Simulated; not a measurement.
# B₂SiH+ (quintet): one geometry, many settings

What do other methods and options give for B₂SiH+ (quintet) at this geometry, and how long do they take?

The runs use an electronic-structure code, Gaussian basis; the settings change from run to run.

19 further runs of the same task are left out: 5 that didn't finish, 14 set aside as unsound or not needed. Runs told in other sessions of the task aren't counted.

## (1) What is computed

The geometry is a PBE0/def2-TZVP stationary point (not a proven minimum) of the parent state, kept for this charge and spin.

4 atoms, charge 1, spin multiplicity 5.

Atoms are counted from 1 here; the program's logs count them from 0.

Bond lengths: B1–Si2 1.995 Å, B1–B3 1.731 Å, Si2–B3 1.946 Å, B3–H4 1.188 Å. Angles: Si2–B1–B3 62.5°, B1–Si2–B3 52.1°, B1–B3–Si2 65.4°, B1–B3–H4 134.1°, Si2–B3–H4 160.5°.

Coordinates:

```xyz
4

B     0.0000   -1.1023   -0.7602
Si    0.0000    0.1510    0.7923
B     0.0000    0.5947   -1.1020
H     0.0000    1.2363   -2.1018
```

## (2) BCCD(T) on ROHF/6-31G*

File in.yaml:

```yaml
crystal:
  periodic: [false, false, false]
  atoms:
    - {symbol: B, position_ang: [0.000000, -1.102278, -0.760213]}
    - {symbol: Si, position_ang: [0.000000, 0.151019, 0.792273]}
    - {symbol: B, position_ang: [0.000000, 0.594686, -1.102049]}
    - {symbol: H, position_ang: [0.000000, 1.236325, -2.101784]}
basis:
  gaussian: {orbitals: "6-31G*"}
total_charge: 1
magnetization: {spin_polarized: false, initial_magnetization: 4}
correlation: {method: bccd_t, electrons: valence}
accuracy: high
scf: {lower_state_search: light}
```

On the command line:

```bash
> dft run in.yaml --threads 1 --pin off --events-out ev --progress --plain --max-ram 2393MiB
```

The program printed (excerpt; [...] marks lines left out):

```text
Functional definition: HF
  name "HF"
  cite "Fock, Z. Phys. 61, 126 (1930) doi:10.1007/BF01340294"
  parent pbe
[...]
1070 factors; integrals over basis functions are off by at most 3.6e-9 eV
[...]
mean field -9207.42307174 eV, -338.3665568711 hartree, gradient 2.1e-8 eV, S^2 6.000000; 3 other end points of the search recorded, 0 dependent functions left out
[...]
determinant -9207.42307174 eV, -338.3665568711 hartree, with singles and doubles -9212.79005954 eV, -338.5637900346 hartree
determinant -9204.85148807 eV, -338.2720529141 hartree, with singles and doubles -9210.32823171 eV, -338.4733195307 hartree
determinant -9204.56068948 eV, -338.2613662629 hartree, with singles and doubles -9210.01494010 eV, -338.4618062764 hartree
7 core orbitals not correlated: weight in the atoms' cores, before any rotation towards them, 1.000 or more for the frozen orbitals, at most 0.000 for the correlated occupied ones
reference -9207.42307174 eV, -338.3665568711 hartree; 7, 3 occupied and 37, 41 virtual orbitals, 1070 factors
second order -4.34733865 eV of doubles, -0.05286701 eV of singles
cycle   1  -5.36650245 eV  change    4.9e-4 eV  update   1.6e-2
[...]
cycle  27  -5.35742626 eV  change  -6.8e-10 eV  update  9.3e-10
perturbative correction -0.27151519 eV, -0.0099779993 hartree
Total energy: -9213.05201320 eV, -338.5734166541 hartree
```

It took 6.5 s on 1 thread of Arm Neoverse V2, shared host; peak memory 0.25 GiB.

From the report: correlation -5.6289 eV; largest double amplitude 0.07.

## (3) CCSDT(Q) on UHF/STO-3G

File in.yaml:

```yaml
crystal:
  periodic: [false, false, false]
  atoms:
    - {symbol: B, position_ang: [0.000000, -1.102278, -0.760213]}
    - {symbol: Si, position_ang: [0.000000, 0.151019, 0.792273]}
    - {symbol: B, position_ang: [0.000000, 0.594686, -1.102049]}
    - {symbol: H, position_ang: [0.000000, 1.236325, -2.101784]}
basis:
  gaussian: {orbitals: STO-3G}
total_charge: 1
magnetization: {spin_polarized: true, initial_magnetization: 4}
hamiltonian: {pseudopotentials: {relativity: scalar}}
correlation: {method: ccsdt_q, electrons: valence, diis_vectors: 12}
accuracy: high
```

The command is unchanged.

The program printed (excerpt; [...] marks lines left out):

```text
Functional definition: HF
  name "HF"
  cite "Fock, Z. Phys. 61, 126 (1930) doi:10.1007/BF01340294"
  parent pbe
[...]
365 factors; integrals over basis functions are off by at most 1.4e-8 eV
[...]
mean field -9114.43153687 eV, -334.9491809964 hartree, gradient 1.4e-8 eV, S^2 6.012785; 4 other end points of the search recorded, 0 dependent functions left out
determinant -9114.43153687 eV, -334.9491809964 hartree, with singles and doubles -9117.59306442 eV, -335.0653649908 hartree
determinant -9112.43235595 eV, -334.8757124526 hartree, with singles and doubles -9115.58398313 eV, -334.9915326151 hartree
determinant -9111.60729642 eV, -334.8453920743 hartree, with singles and doubles -9114.41273520 eV, -334.9484900478 hartree
7 core orbitals not correlated: weight in the atoms' cores, before any rotation towards them, 1.000 or more for the frozen orbitals, at most 0.000 for the correlated occupied ones
reference -9114.43153687 eV, -334.9491809964 hartree; 7, 3 occupied and 6, 10 virtual orbitals, 365 factors
second order -2.29547873 eV of doubles, -0.00000000 eV of singles
cycle   1  -2.82623585 eV  change   -5.3e-1 eV  update   8.3e-2
[...]
cycle  28  -3.29568832 eV  change  -5.6e-10 eV  update   1.0e-9
perturbative correction -0.00846386 eV, -0.0003110413 hartree
Total energy: -9117.73568905 eV, -335.0706063494 hartree
Relativity: scalar
```

It took 2.1 s on 1 thread of Arm Neoverse V2, shared host.

From the report: ⟨S²⟩ of the determinant 6.013 (pure quintet: 6.00); correlation -3.3042 eV; T1 0.026; largest double amplitude 0.12.

## (4) CCSD on UHF/def2-mTZVP

in.yaml: that of step 3 with these lines changed.

```diff
@@ -8,7 +8,6 @@
 basis:
-  gaussian: {orbitals: STO-3G}
+  gaussian: {orbitals: def2-mTZVP}
 total_charge: 1
 magnetization: {spin_polarized: true, initial_magnetization: 4}
-hamiltonian: {pseudopotentials: {relativity: scalar}}
-correlation: {method: ccsdt_q, electrons: valence, diis_vectors: 12}
-accuracy: high
+correlation: {method: ccsd, electrons: outside_noble_gas}
+output: {forces: true}
```

Launched as before.

The program printed (excerpt; [...] marks lines left out):

```text
Functional definition: HF
  name "HF"
  cite "Fock, Z. Phys. 61, 126 (1930) doi:10.1007/BF01340294"
  parent pbe
[...]
566 factors; integrals over basis functions are off by at most 1.0e-3 eV
[...]
mean field -9208.13721702 eV, -338.3928012259 hartree, gradient 7.7e-6 eV, S^2 6.015905; 5 other end points of the search recorded, 0 dependent functions left out
determinant -9208.13721702 eV, -338.3928012259 hartree, with singles and doubles -9213.37300291 eV, -338.5852128085 hartree
determinant -9206.50559651 eV, -338.3328402780 hartree, with singles and doubles -9211.53389744 eV, -338.5176269289 hartree
determinant -9205.61894424 eV, -338.3002564081 hartree, with singles and doubles -9210.88042177 eV, -338.4936121412 hartree
7 core orbitals not correlated: weight in the atoms' cores, before any rotation towards them, 1.000 or more for the frozen orbitals, at most 0.000 for the correlated occupied ones
reference -9208.13721702 eV, -338.3928012259 hartree; 7, 3 occupied and 49, 53 virtual orbitals, 566 factors
second order -4.28306952 eV of doubles, -0.00000000 eV of singles
cycle   1  -5.21085584 eV  change   -2.0e-1 eV  update   2.2e-2
[...]
cycle  15  -5.24155212 eV  change    2.5e-7 eV  update   4.5e-7
[...]
Total energy: -9213.37876914 eV, -338.5854247133 hartree
Atom 0 at     0.000000    -1.102278    -0.760213 Å, force     0.000000     0.272505    -1.842500 eV/Å
Atom 1 at     0.000000     0.151019     0.792273 Å, force    -0.000000     1.366270     2.423944 eV/Å
Atom 2 at     0.000000     0.594686    -1.102049 Å, force    -0.000000    -1.966197    -1.053265 eV/Å
Atom 3 at     0.000000     1.236325    -2.101784 Å, force     0.000000     0.327422     0.471821 eV/Å
Dipole moment:    -0.000000     0.005789     0.064269 e Å
```

It took 9 s on 1 thread of Arm Neoverse V2, shared host.

From the report: ⟨S²⟩ of the determinant 6.016 (pure quintet: 6.00); correlation -5.2416 eV; T1 0.033; largest double amplitude 0.07.

## (5) BCCD(T) on UHF/cc-pVDZ

in.yaml: that of step 4 with these lines changed.

```diff
@@ -8,6 +8,8 @@
 basis:
-  gaussian: {orbitals: def2-mTZVP}
+  gaussian: {orbitals: cc-pVDZ}
 total_charge: 1
 magnetization: {spin_polarized: true, initial_magnetization: 4}
-correlation: {method: ccsd, electrons: outside_noble_gas}
+correlation: {method: bccd_t, electrons: outside_noble_gas}
+accuracy: high
+scf: {lower_state_search: off}
 output: {forces: true}
```

Launched as before.

The program printed (excerpt; [...] marks lines left out):

```text
Functional definition: HF
  name "HF"
  cite "Fock, Z. Phys. 61, 126 (1930) doi:10.1007/BF01340294"
  parent pbe
[...]
1119 factors; integrals over basis functions are off by at most 3.6e-9 eV
[...]
mean field -9208.13104823 eV, -338.3925745269 hartree, gradient 3.0e-8 eV, S^2 6.015625; 0 other end points of the search recorded, 0 dependent functions left out
7 core orbitals not correlated: weight in the atoms' cores, before any rotation towards them, 1.000 or more for the frozen orbitals, at most 0.000 for the correlated occupied ones
reference -9208.13104823 eV, -338.3925745269 hartree; 7, 3 occupied and 37, 41 virtual orbitals, 1119 factors
second order -4.36356475 eV of doubles, -0.00000000 eV of singles
cycle   1  -5.08071293 eV  change   -7.2e-1 eV  update   8.3e-2
[...]
cycle  31  -5.39734287 eV  change  -2.5e-10 eV  update  7.0e-10
perturbative correction -0.26515464 eV, -0.0097442533 hartree
[...]
Total energy: -9213.79354574 eV, -338.6006674724 hartree
Atom 0 at     0.000000    -1.102278    -0.760213 Å, force    -0.000000    -0.715371    -2.077369 eV/Å
Atom 1 at     0.000000     0.151019     0.792273 Å, force     0.000000     1.546393     3.268781 eV/Å
Atom 2 at     0.000000     0.594686    -1.102049 Å, force     0.000000    -1.408596    -1.241965 eV/Å
Atom 3 at     0.000000     1.236325    -2.101784 Å, force    -0.000000     0.577574     0.050553 eV/Å
Dipole moment:    -0.000000    -0.006534     0.043018 e Å
Checks for a lower state left out: starts, cluster_reference, orbital_swaps, neighbouring_geometries, increment
```

Run time: 17 s. Hardware: 1 thread of Arm Neoverse V2, shared host; peak memory 0.41 GiB.

From the report: ⟨S²⟩ of the determinant 6.016 (pure quintet: 6.00); correlation -5.6625 eV; largest double amplitude 0.07.

## (6) CCSDT(Q)/B/6-31G

File in.yaml:

```yaml
crystal:
  periodic: [false, false, false]
  atoms:
    - {symbol: B, position_ang: [0.000000, -1.102278, -0.760213]}
    - {symbol: Si, position_ang: [0.000000, 0.151019, 0.792273]}
    - {symbol: B, position_ang: [0.000000, 0.594686, -1.102049]}
    - {symbol: H, position_ang: [0.000000, 1.236325, -2.101784]}
basis:
  gaussian: {orbitals: 6-31G}
total_charge: 1
magnetization: {spin_polarized: false, initial_magnetization: 4}
hamiltonian: {xc: {name: B3LYP}}
correlation: {method: ccsdt_q_b, electrons: outside_noble_gas}
output: {forces: true}
```

Launched as before.

The program printed (excerpt; [...] marks lines left out):

```text
Functional definition: B3LYP
  name "B3LYP"
  cite "Stephens, Devlin, Chabalowski & Frisch, J. Phys. Chem. 98, 11623 (1994) doi:10.1021/j100096a001"
  cite "Becke, Phys. Rev. A 38, 3098 (1988) doi:10.1103/PhysRevA.38.3098"
  cite "Lee, Yang & Parr, Phys. Rev. B 37, 785 (1988) doi:10.1103/PhysRevB.37.785"
  cite "Vosko, Wilk & Nusair, Can. J. Phys. 58, 1200 (1980) doi:10.1139/p80-159"
[...]
727 factors; integrals over basis functions are off by at most 1.2e-7 eV
[...]
mean field -9229.77742196 eV, -339.1880640891 hartree, gradient 1.7e-6 eV, S^2 6.000000; 0 other end points of the search recorded, 0 dependent functions left out
[...]
7 core orbitals not correlated: weight in the atoms' cores, before any rotation towards them, 1.000 or more for the frozen orbitals, at most 0.000 for the correlated occupied ones
reference -9205.60331879 eV, -338.2996821835 hartree; 7, 3 occupied and 19, 23 virtual orbitals, 727 factors
second order -3.16316068 eV of doubles, -0.24927965 eV of singles
cycle   1  -3.77180626 eV  change   -3.6e-1 eV  update   8.2e-2
[...]
cycle  18  -4.21285231 eV  change   -7.8e-7 eV  update   6.3e-7
perturbative correction -0.01237879 eV, -0.0004549120 hartree
[...]
Total energy: -9209.82854989 eV, -338.4549565623 hartree
Atom 0 at     0.000000    -1.102278    -0.760213 Å, force     0.000000    -1.256891    -2.980483 eV/Å
Atom 1 at     0.000000     0.151019     0.792273 Å, force     0.000000     2.173054     4.544851 eV/Å
Atom 2 at     0.000000     0.594686    -1.102049 Å, force     0.000000    -1.433813    -1.763744 eV/Å
Atom 3 at     0.000000     1.236325    -2.101784 Å, force    -0.000000     0.517649     0.199377 eV/Å
Dipole moment:     0.000000    -0.020526     0.130463 e Å
```

Run time: 39 s. Hardware: 1 thread of Arm Neoverse V2, shared host; peak memory 0.46 GiB.

From the report: correlation -4.2252 eV; T1 0.022; largest double amplitude 0.10. The orbitals are Kohn-Sham ones, so correlation energy and T1 don't compare with those on Hartree-Fock orbitals.

## (7) The runs in one table

Where basis and cores are those of an earlier UCCSDT(Q)/cc-pVDZ run (-9213.8608 eV), and the records show the same count of frozen orbitals and kind of state, the miss against it is given; a blank cell means that this couldn't be shown.

| level | correlated | functions | energy (eV) | from UCCSDT(Q) (meV) | time |
| --- | --- | --- | --- | --- | --- |
| BCCD(T) on ROHF/6-31G* | valence | 51 | -9213.0520 |  | 6.5 s |
| CCSDT(Q) on UHF/STO-3G (relativity set) | valence | 20 | -9117.7357 |  | 2.1 s |
| CCSD on UHF/def2-mTZVP | outside noble gas | 63 | -9213.3788 |  | 9 s |
| BCCD(T) on UHF/cc-pVDZ | outside noble gas | 51 | -9213.7935 | 67.3 | 17 s |
| CCSDT(Q)/B/6-31G (on B3LYP orbitals) | outside noble gas | 33 | -9209.8285 |  | 39 s |

## (8) Results

| quantity | value |
| --- | --- |
| runs | 5 |
| quickest | CCSDT(Q) on UHF/STO-3G (relativity set), 2.1 s |
| slowest | CCSDT(Q)/B/6-31G (on B3LYP orbitals), 39 s |

In words: Total energies in different bases, with other cores or another treatment of relativity can't be set against each other. CCSDT(Q)/B/6-31G (on B3LYP orbitals) took 18 times as long as CCSDT(Q) on UHF/STO-3G (relativity set); the jobs differ in more than the method.
